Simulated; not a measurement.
**CH3+ (triplet): one geometry, many settings at a displaced geometry (v1)**

What do other methods and options give for CH3+ (triplet) at this geometry, and how long do they take?

Program: an electronic-structure code, Gaussian basis. Level of theory: the settings change from run to run. These are calculated values, not measurements.

15 further runs of the same task are left out: 4 that didn't finish, 11 set aside as unsound or not needed.

## 1. The system

The geometry is a PBE0/def2-TZVP stationary point (not a proven minimum) with its atoms shifted at random (size 0.040 Å).

4 atoms, charge 1, spin multiplicity 3.

Atoms are counted from 1 here; the program's logs count them from 0.

Bond lengths: C1–H2 1.170 Å, C1–H3 1.031 Å, C1–H4 1.203 Å. Angles: H2–C1–H3 142.8°, H2–C1–H4 70.6°, H3–C1–H4 146.6°.

## 2. BCCD(T) on UHF/def2-mTZVP

Input file in.yaml:

```yaml
crystal:
  periodic: [false, false, false]
  atoms:
    - {symbol: C, position_ang: [0.000627, -0.000495, 0.060743]}
    - {symbol: H, position_ang: [-0.000206, 0.666822, -0.900446]}
    - {symbol: H, position_ang: [0.047758, 0.042673, 1.089888]}
    - {symbol: H, position_ang: [-0.055019, -0.703600, -0.913256]}
basis:
  gaussian: {orbitals: def2-mTZVP, point_charges: [{charge: -1.00, position_ang: [2.764, -0.859, 0.616]}]}
total_charge: 1
magnetization: {spin_polarized: true, initial_magnetization: 2}
hamiltonian: {pseudopotentials: {relativity: none}}
correlation: {method: bccd_t, electrons: all}
output: {forces: true}
```

On the command line:

```console
dft run in.yaml --threads 1 --pin off --events-out ev --progress --plain --max-ram 2393MiB
```

What it wrote (excerpt; [...] marks lines left out):

```text
Functional definition: HF
  name "HF"
  cite "Fock, Z. Phys. 61, 126 (1930) doi:10.1007/BF01340294"
  parent pbe
[...]
284 factors; integrals over basis functions are off by at most 1.3e-3 eV
[...]
mean field -1068.41963687 eV, -39.2636974540 hartree, gradient 3.0e-6 eV, S^2 2.016225; 0 other end points of the search recorded, 0 dependent functions left out
reference -1068.41963687 eV, -39.2636974540 hartree; 5, 3 occupied and 23, 25 virtual orbitals, 284 factors
second order -2.89699194 eV of doubles, -0.00000000 eV of singles
cycle   1  -3.31030730 eV  change   -4.1e-1 eV  update   4.1e-2
[...]
cycle  11  -3.46294899 eV  change   -1.7e-7 eV  update   1.8e-6
perturbative correction -0.05865338 eV, -0.0021554719 hartree
[...]
Total energy: -1071.94123923 eV, -39.3931139538 hartree
Atom 0 at     0.000627    -0.000495     0.060743 Å, force    -0.221384    -0.285412    -3.090116 eV/Å
Atom 1 at    -0.000206     0.666822    -0.900446 Å, force     0.310506     0.040719     0.462861 eV/Å
Atom 2 at     0.047758     0.042673     1.089888 Å, force     0.625902    -0.101421     2.042859 eV/Å
Atom 3 at    -0.055019    -0.703600    -0.913256 Å, force     0.553961     0.006195     0.925599 eV/Å
Dipole moment:     0.083427    -0.048207    -0.290697 e Å
```

Wall time 1.1 s (1 thread of Intel Xeon at 2.60GHz, shared host).

From the report: ⟨S²⟩ of the determinant 2.016 (pure triplet: 2.00); correlation -3.5216 eV; largest double amplitude 0.03.

## 3. CCSD(T) on UHF/aug-cc-pVDZ

Input file in.yaml:

```yaml
crystal:
  periodic: [false, false, false]
  atoms:
    - {symbol: C, position_ang: [0.000627, -0.000495, 0.060743]}
    - {symbol: H, position_ang: [-0.000206, 0.666822, -0.900446]}
    - {symbol: H, position_ang: [0.047758, 0.042673, 1.089888]}
    - {symbol: H, position_ang: [-0.055019, -0.703600, -0.913256]}
basis:
  gaussian: {orbitals: aug-cc-pVDZ}
total_charge: 1
magnetization: {spin_polarized: true, initial_magnetization: 2}
correlation: {method: ccsd_t, electrons: all}
accuracy: high
```

The command is unchanged.

What it wrote (excerpt; [...] marks lines left out):

```text
Functional definition: HF
  name "HF"
  cite "Fock, Z. Phys. 61, 126 (1930) doi:10.1007/BF01340294"
  parent pbe
[...]
910 factors; integrals over basis functions are off by at most 3.0e-9 eV
[...]
mean field -1064.05600660 eV, -39.1033369994 hartree, gradient 1.2e-8 eV, S^2 2.017490; 1 other end points of the search recorded, 0 dependent functions left out
reference -1064.05600660 eV, -39.1033369994 hartree; 5, 3 occupied and 45, 47 virtual orbitals, 910 factors
second order -2.78631169 eV of doubles, -0.00000000 eV of singles
cycle   1  -3.22425390 eV  change   -4.4e-1 eV  update   4.1e-2
[...]
cycle  21  -3.38226193 eV  change   3.2e-10 eV  update  4.8e-10
perturbative correction -0.06684777 eV, -0.0024566104 hartree
Total energy: -1067.50511630 eV, -39.2300894432 hartree
```

It took 2.4 s on 1 thread of Intel Xeon at 2.60GHz, shared host; peak memory 0.26 GiB.

From the report: ⟨S²⟩ of the determinant 2.017 (pure triplet: 2.00); correlation -3.4491 eV; T1 0.008; largest double amplitude 0.03.

## 4. HF/6-31++G**

Changes to in.yaml since step 3:

```diff
@@ -8,6 +8,7 @@
 basis:
-  gaussian: {orbitals: aug-cc-pVDZ}
+  gaussian: {orbitals: "6-31++G**"}
 total_charge: 1
 magnetization: {spin_polarized: true, initial_magnetization: 2}
-correlation: {method: ccsd_t, electrons: all}
+hamiltonian: {xc: hf}
 accuracy: high
+output: {orbitals: {seedname: orbitals}}
```

Same command.

What it wrote:

```text
Functional definition: HF
  name "HF"
  cite "Fock, Z. Phys. 61, 126 (1930) doi:10.1007/BF01340294"
  parent pbe
  exchange = exact_x
  correlation = 0
726 factors; integrals over basis functions are off by at most 3.4e-9 eV
mean field evaluation 1: about -1062.7575 eV, gradient 1.5e1 eV
mean field evaluation 2: about -1062.7641 eV, gradient 1.5e1 eV
mean field evaluation 4: about -1063.9404 eV, gradient 1.0e0 eV
mean field evaluation 8: about -1063.9536 eV, gradient 9.7e-5 eV
mean field -1063.95364522 eV, -39.0995752882 hartree, gradient 1.6e-8 eV, S^2 2.015667; 0 other end points of the search recorded, 0 dependent functions left out
reference -1063.95364522 eV, -39.0995752882 hartree; 5, 3 occupied and 32, 34 virtual orbitals, 726 factors
Total energy: -1063.95364522 eV, -39.0995752882 hartree
```

Wall time 0.24 s (1 thread of Intel Xeon at 2.60GHz, shared host).

From the report: ⟨S²⟩ of the determinant 2.016 (pure triplet: 2.00).

## 5. BCCD(T) on UHF/def2-mTZVP

Changes to in.yaml since step 4:

```diff
@@ -8,7 +8,8 @@
 basis:
-  gaussian: {orbitals: "6-31++G**"}
+  gaussian: {orbitals: def2-mTZVP}
 total_charge: 1
 magnetization: {spin_polarized: true, initial_magnetization: 2}
-hamiltonian: {xc: hf}
+correlation: {method: bccd_t, electrons: outside_noble_gas}
 accuracy: high
-output: {orbitals: {seedname: orbitals}}
+scf: {lower_state_search: off}
+output: {forces: true}
```

Launched as before.

What it wrote (excerpt; [...] marks lines left out):

```text
Functional definition: HF
  name "HF"
  cite "Fock, Z. Phys. 61, 126 (1930) doi:10.1007/BF01340294"
  parent pbe
[...]
530 factors; integrals over basis functions are off by at most 8.8e-9 eV
[...]
mean field -1063.94567822 eV, -39.0992825064 hartree, gradient 8.1e-8 eV, S^2 2.016118; 0 other end points of the search recorded, 0 dependent functions left out
1 core orbitals not correlated: weight in the atoms' cores, before any rotation towards them, 1.000 or more for the frozen orbitals, at most 0.000 for the correlated occupied ones
reference -1063.94567822 eV, -39.0992825064 hartree; 4, 2 occupied and 23, 25 virtual orbitals, 530 factors
second order -2.45649203 eV of doubles, -0.00000000 eV of singles
cycle   1  -2.84409034 eV  change   -3.9e-1 eV  update   4.0e-2
[...]
cycle  22  -2.99281891 eV  change   7.0e-11 eV  update  1.8e-10
perturbative correction -0.05560139 eV, -0.0020433133 hartree
[...]
Total energy: -1066.99409852 eV, -39.2113098860 hartree
Atom 0 at     0.000627    -0.000495     0.060743 Å, force    -0.186881    -0.294182    -3.184131 eV/Å
Atom 1 at    -0.000206     0.666822    -0.900446 Å, force     0.028627     0.253516     0.246650 eV/Å
Atom 2 at     0.047758     0.042673     1.089888 Å, force     0.120123    -0.000463     2.166168 eV/Å
Atom 3 at    -0.055019    -0.703600    -0.913256 Å, force     0.038131     0.041128     0.771313 eV/Å
Dipole moment:    -0.006604    -0.014261    -0.330530 e Å
Checks for a lower state left out: starts, cluster_reference, orbital_swaps, neighbouring_geometries, increment
```

Wall time 1.7 s (1 thread of Intel Xeon at 2.60GHz, shared host).

From the report: ⟨S²⟩ of the determinant 2.016 (pure triplet: 2.00); correlation -3.0484 eV; largest double amplitude 0.04.

## 6. MRCISD+Q(4,7)/6-31G

Input file in.yaml:

```yaml
crystal:
  periodic: [false, false, false]
  atoms:
    - {symbol: C, position_ang: [0.000627, -0.000495, 0.060743]}
    - {symbol: H, position_ang: [-0.000206, 0.666822, -0.900446]}
    - {symbol: H, position_ang: [0.047758, 0.042673, 1.089888]}
    - {symbol: H, position_ang: [-0.055019, -0.703600, -0.913256]}
basis:
  gaussian: {orbitals: 6-31G, point_charges: [{charge: -1.00, position_ang: [4.527, -0.135, 0.902]}]}
total_charge: 1
magnetization: {spin_polarized: false, initial_magnetization: 2}
hamiltonian: {pseudopotentials: {relativity: none}}
correlation: {method: fic_mrcisd_q, electrons: outside_noble_gas, active_space: {window: {electrons: 4, orbitals: 7}}}
```

Same command.

What it wrote (excerpt; [...] marks lines left out):

```text
Functional definition: HF
  name "HF"
  cite "Fock, Z. Phys. 61, 126 (1930) doi:10.1007/BF01340294"
  parent pbe
[...]
223 factors; integrals over basis functions are off by at most 3.3e-4 eV
[...]
mean field -1066.05879623 eV, -39.1769381610 hartree, gradient 6.6e-6 eV, S^2 2.000000; 0 other end points of the search recorded, 0 dependent functions left out
reference -1066.05879623 eV, -39.1769381610 hartree; 5, 3 occupied and 10, 12 virtual orbitals, 223 factors
state -1067.04663441 eV, -39.2132405445 hartree
contracted CI cycle   1: correlation 0.00000000 eV, 0.0000000000 hartree, residual 8.05e0 eV
contracted CI cycle   2: correlation -1.08244064 eV, -0.0397789599 hartree, residual 1.68e0 eV
contracted CI cycle   3: correlation -1.14180027 eV, -0.0419603862 hartree, residual 4.68e-1 eV
contracted CI cycle   4: correlation -1.14587698 eV, -0.0421102025 hartree, residual 1.21e-1 eV
[...]
contracted CI cycle   4: correlation -1.20550606 eV, -0.0443015304 hartree, residual 1.50e-1 eV
contracted CI cycle   5: correlation -1.20588946 eV, -0.0443156203 hartree, residual 4.67e-2 eV
contracted CI cycle   6: correlation -1.20592396 eV, -0.0443168880 hartree, residual 1.30e-2 eV
contracted CI cycle   7: correlation -1.20592666 eV, -0.0443169874 hartree, residual 3.74e-3 eV
contracted CI cycle   8: correlation -1.20592691 eV, -0.0443169966 hartree, residual 1.20e-3 eV
state -1066.98555331 eV, -39.2109958552 hartree; corrected -1068.22287641 eV, -39.2564666405 hartree
state -1066.98555331 eV, -39.2109958552 hartree; corrected -1068.22287641 eV, -39.2564666405 hartree
the orbitals are reached from a further start. From the first start the search ends at -1067.04663362 eV, -39.2132405154 hartree
WARN: the results are in doubt because another end's mean lies 0.061 eV lower, and its corrected mean 0.001 eV higher
Total energy: -1068.22287641 eV, -39.2564666405 hartree
In doubt: another end's mean lies 0.061 eV lower, and its corrected mean 0.001 eV higher
```

Wall time 1.8 s (1 thread of Intel Xeon at 2.60GHz, shared host).

From the report: 441 determinants; active occupations 1.97, 1.00, 1.00, 0.02, 0.00, 0.00, 0.00. The program marks this result as in doubt; its last lines say why.

## 7. MRCISD+Q(4,7)/def2-mTZVP

Input file in.yaml:

```yaml
crystal:
  periodic: [false, false, false]
  atoms:
    - {symbol: C, position_ang: [0.000627, -0.000495, 0.060743]}
    - {symbol: H, position_ang: [-0.000206, 0.666822, -0.900446]}
    - {symbol: H, position_ang: [0.047758, 0.042673, 1.089888]}
    - {symbol: H, position_ang: [-0.055019, -0.703600, -0.913256]}
basis:
  gaussian: {orbitals: def2-mTZVP}
total_charge: 1
magnetization: {spin_polarized: false, initial_magnetization: 2}
correlation: {method: fic_mrcisd_q, electrons: outside_noble_gas, active_space: {window: {electrons: 4, orbitals: 7}, states: [{multiplicity: 3, weights: [0.5, 1, 0.5]}]}}
```

The command is unchanged.

What it wrote (excerpt; [...] marks lines left out):

```text
Functional definition: HF
  name "HF"
  cite "Fock, Z. Phys. 61, 126 (1930) doi:10.1007/BF01340294"
  parent pbe
[...]
478 factors; integrals over basis functions are off by at most 2.3e-7 eV
[...]
mean field -1063.78049087 eV, -39.0932119830 hartree, gradient 9.2e-7 eV, S^2 2.000000; 0 other end points of the search recorded, 0 dependent functions left out
reference -1063.78049087 eV, -39.0932119830 hartree; 5, 3 occupied and 23, 25 virtual orbitals, 478 factors
state -1064.17972193 eV, -39.1078834540 hartree
state -1058.94455373 eV, -38.9154945711 hartree
state -1057.35160977 eV, -38.8569549602 hartree
contracted CI cycle   1: correlation 0.00000000 eV, 0.0000000000 hartree, residual 1.46e1 eV
contracted CI cycle   2: correlation -2.55459968 eV, -0.0938798066 hartree, residual 3.16e0 eV
contracted CI cycle   3: correlation -2.68884707 eV, -0.0988133071 hartree, residual 1.09e0 eV
[...]
contracted CI cycle   2: correlation -2.17941759 eV, -0.0800921193 hartree, residual 3.07e0 eV
contracted CI cycle   3: correlation -2.31587687 eV, -0.0851069052 hartree, residual 1.15e0 eV
contracted CI cycle   4: correlation -2.33576274 eV, -0.0858376973 hartree, residual 4.63e-1 eV
contracted CI cycle   5: correlation -2.33891934 eV, -0.0859537003 hartree, residual 1.89e-1 eV
contracted CI cycle   6: correlation -2.33948351 eV, -0.0859744332 hartree, residual 7.85e-2 eV
contracted CI cycle   7: correlation -2.33957350 eV, -0.0859777402 hartree, residual 2.69e-2 eV
contracted CI cycle   8: correlation -2.33958298 eV, -0.0859780888 hartree, residual 8.06e-3 eV
contracted CI cycle   9: correlation -2.33958388 eV, -0.0859781218 hartree, residual 2.62e-3 eV
contracted CI cycle  10: correlation -2.33958399 eV, -0.0859781258 hartree, residual 9.41e-4 eV
state -1057.35160977 eV, -38.8569549602 hartree; corrected -1059.80279882 eV, -38.9470344964 hartree
Total energy: -1062.70065419 eV, -39.0535287170 hartree
```

Wall time 3.2 s (1 thread of Intel Xeon at 2.60GHz, shared host).

From the report: 441 determinants; active occupations (of the averaged states) 1.51, 1.46, 0.75, 0.27, 0.01, 0.01, 0.00.

## 8. NEVPT4(SD)(4,4)/STO-3G

Input file in.yaml:

```yaml
crystal:
  periodic: [false, false, false]
  atoms:
    - {symbol: C, position_ang: [0.000627, -0.000495, 0.060743]}
    - {symbol: H, position_ang: [-0.000206, 0.666822, -0.900446]}
    - {symbol: H, position_ang: [0.047758, 0.042673, 1.089888]}
    - {symbol: H, position_ang: [-0.055019, -0.703600, -0.913256]}
basis:
  gaussian: {orbitals: STO-3G}
total_charge: 1
magnetization: {spin_polarized: false, initial_magnetization: 2}
correlation: {method: fic_nevpt4_sd, electrons: valence, active_space: {window: {electrons: 4, orbitals: 4}}}
```

The command is unchanged.

What it wrote:

```text
Functional definition: HF
  name "HF"
  cite "Fock, Z. Phys. 61, 126 (1930) doi:10.1007/BF01340294"
  parent pbe
  exchange = exact_x
  correlation = 0
98 factors; integrals over basis functions are off by at most 3.4e-5 eV
mean field evaluation 1: about -1050.6123 eV, gradient 6.6e0 eV
mean field evaluation 2: about -1050.6157 eV, gradient 6.6e0 eV
mean field evaluation 4: about -1050.8019 eV, gradient 2.7e-1 eV
mean field evaluation 8: about -1050.8021 eV, gradient 3.5e-5 eV
mean field -1050.80206881 eV, -38.6162637694 hartree, gradient 1.6e-6 eV, S^2 2.000000; 0 other end points of the search recorded, 0 dependent functions left out
reference -1050.80206881 eV, -38.6162637694 hartree; 5, 3 occupied and 3, 5 virtual orbitals, 98 factors
state -1051.31709144 eV, -38.6351905021 hartree
state -1051.31709144 eV, -38.6351905021 hartree; corrected -1052.21013810 eV, -38.6680093615 hartree
Total energy: -1052.21013810 eV, -38.6680093615 hartree
```

It took 0.18 s on 1 thread of Intel Xeon at 2.60GHz, shared host.

From the report: 36 determinants; active occupations 1.98, 1.00, 1.00, 0.02.

## 9. CISDT/6-31G*

Changes to in.yaml since step 8:

```diff
@@ -8,5 +8,7 @@
 basis:
-  gaussian: {orbitals: STO-3G}
+  gaussian: {orbitals: "6-31G*"}
 total_charge: 1
 magnetization: {spin_polarized: false, initial_magnetization: 2}
-correlation: {method: fic_nevpt4_sd, electrons: valence, active_space: {window: {electrons: 4, orbitals: 4}}}
+correlation: {active_space: {ras: {orbitals: [3, 2, 16], electrons: 8, max_holes: 3, max_particles: 3}, fixed_orbitals: true}}
+scf: {lower_state_search: off}
+output: {forces: true}
```

The command is unchanged.

What it wrote (excerpt; [...] marks lines left out):

```text
Functional definition: HF
  name "HF"
  cite "Fock, Z. Phys. 61, 126 (1930) doi:10.1007/BF01340294"
  parent pbe
[...]
239 factors; integrals over basis functions are off by at most 7.4e-4 eV
[...]
mean field -1063.46753865 eV, -39.0817112013 hartree, gradient 2.3e-6 eV, S^2 2.000000; 0 other end points of the search recorded, 0 dependent functions left out
reference -1063.46753865 eV, -39.0817112013 hartree; 5, 3 occupied and 16, 18 virtual orbitals, 239 factors
state -1066.66618493 eV, -39.1992592839 hartree
[...]
Total energy: -1066.66618493 eV, -39.1992592839 hartree
Atom 0 at     0.000627    -0.000495     0.060743 Å, force    -0.195985    -0.318529    -3.620261 eV/Å
Atom 1 at    -0.000206     0.666822    -0.900446 Å, force     0.027605     0.209788     0.340938 eV/Å
Atom 2 at     0.047758     0.042673     1.089888 Å, force     0.126900     0.009336     2.397695 eV/Å
Atom 3 at    -0.055019    -0.703600    -0.913256 Å, force     0.041481     0.099406     0.881627 eV/Å
Dipole moment:    -0.006700    -0.014224    -0.334421 e Å
Checks for a lower state left out: starts, cluster_reference, orbital_swaps, neighbouring_geometries, increment
```

It took 1.4 s on 1 thread of Intel Xeon at 2.60GHz, shared host.

From the report: 337,801 determinants.

## 10. NEVPT2(4,3)/6-31G

Input file in.yaml:

```yaml
crystal:
  periodic: [false, false, false]
  atoms:
    - {symbol: C, position_ang: [0.000627, -0.000495, 0.060743]}
    - {symbol: H, position_ang: [-0.000206, 0.666822, -0.900446]}
    - {symbol: H, position_ang: [0.047758, 0.042673, 1.089888]}
    - {symbol: H, position_ang: [-0.055019, -0.703600, -0.913256]}
basis:
  gaussian: {orbitals: 6-31G}
total_charge: 1
magnetization: {spin_polarized: false, initial_magnetization: 2}
correlation: {method: sc_nevpt2, electrons: all, active_space: {window: {electrons: 4, orbitals: 3}, states: [{multiplicity: 3, weights: [1, 1, 1]}]}}
```

Launched as before.

What it wrote (excerpt; [...] marks lines left out):

```text
Functional definition: HF
  name "HF"
  cite "Fock, Z. Phys. 61, 126 (1930) doi:10.1007/BF01340294"
  parent pbe
[...]
333 factors; integrals over basis functions are off by at most 7.6e-8 eV
[...]
mean field -1063.09443667 eV, -39.0679999562 hartree, gradient 6.1e-6 eV, S^2 2.000000; 0 other end points of the search recorded, 0 dependent functions left out
reference -1063.09443667 eV, -39.0679999562 hartree; 5, 3 occupied and 10, 12 virtual orbitals, 333 factors
state -1062.98489015 eV, -39.0639741960 hartree
state -1057.53773611 eV, -38.8637949774 hartree
state -1053.50808136 eV, -38.7157078966 hartree
state -1062.98489015 eV, -39.0639741960 hartree; corrected -1064.64510531 eV, -39.1249859777 hartree
state -1057.53773611 eV, -38.8637949774 hartree; corrected -1059.47814708 eV, -38.9351037649 hartree
state -1053.50808136 eV, -38.7157078966 hartree; corrected -1055.15285674 eV, -38.7761522767 hartree
Total energy: -1059.75870304 eV, -38.9454140064 hartree
```

Wall time 0.12 s (1 thread of Intel Xeon at 2.60GHz, shared host).

From the report: 9 determinants; active occupations (of the averaged states) 1.33, 1.33, 1.33.

## 11. The runs in one table

 † marks a result that the program doubts.

```
                                            level         correlated  functions  energy (eV)    time
BCCD(T) on UHF/def2-mTZVP (beside a point charge)                all         28   -1071.9412   1.1 s
                       CCSD(T) on UHF/aug-cc-pVDZ                all         50   -1067.5051   2.4 s
                                     HF/6-31++G**                            37   -1063.9536  0.24 s
                        BCCD(T) on UHF/def2-mTZVP  outside noble gas         28   -1066.9941   1.7 s
    MRCISD+Q(4,7)/6-31G (beside a point charge) †  outside noble gas         15   -1068.2229   1.8 s
MRCISD+Q(4,7)/def2-mTZVP (mean of several states)  outside noble gas         28   -1062.7007   3.2 s
                           NEVPT4(SD)(4,4)/STO-3G            valence          8   -1052.2101  0.18 s
                                     CISDT/6-31G*                all         21   -1066.6662   1.4 s
       NEVPT2(4,3)/6-31G (mean of several states)                all         15   -1059.7587  0.12 s
```

## 12. Summary of results

```
quantity                                                     value
    runs                                                         9
quickest        NEVPT2(4,3)/6-31G (mean of several states), 0.12 s
 slowest  MRCISD+Q(4,7)/def2-mTZVP (mean of several states), 3.2 s
```

**Reading.** Total energies in different bases, with other cores or another treatment of relativity can't be set against each other. MRCISD+Q(4,7)/def2-mTZVP (mean of several states) took 27 times as long as NEVPT2(4,3)/6-31G (mean of several states); the jobs differ in more than the method.
